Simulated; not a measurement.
Here is the system:

CaB₆:
```yaml
crystal:
  lattice:
    - [4.08768, 0.00000, 0.00000]
    - [0.00000, 4.08768, 0.00000]
    - [0.00000, 0.00000, 4.08768]
  atoms:
    - { symbol: Ca, position: [0.50000, 0.50000, 0.50000] }
    - { symbol: B, position: [0.00000, 0.00000, 0.29849] }
    - { symbol: B, position: [0.00000, 0.00000, 0.70151] }
    - { symbol: B, position: [0.29849, 0.00000, 0.00000] }
    - { symbol: B, position: [0.70151, 0.00000, 0.00000] }
    - { symbol: B, position: [0.00000, 0.29849, 0.00000] }
    - { symbol: B, position: [0.00000, 0.70151, 0.00000] }
```

This is the LDA-relaxed structure.

Task: All from DFT-LDA with PAW potentials, unless another level is named. Estimate the electronic character.

Result: no gap, with almost no states at the Fermi level (zero-gap or semimetallic).

Task: Give the formation energy from the elements (no fitted shifts).

Result: -0.41 eV/atom.

Space group Pm-3m. The cell was relaxed with LDA under the symmetry of its start; of distortions, only those at the zone centre were tested. The measured gap is 1.00 eV (temperature not stated; as given in Zhigang Wu, D. J. Singh, R. E. Cohen, Physical Review B (2004), arXiv:cond-mat/0401246), which this level misses. The references are the lowest solids computed at this level, not always the standard phases.

Potentials: the later of the program's two PAW sets.
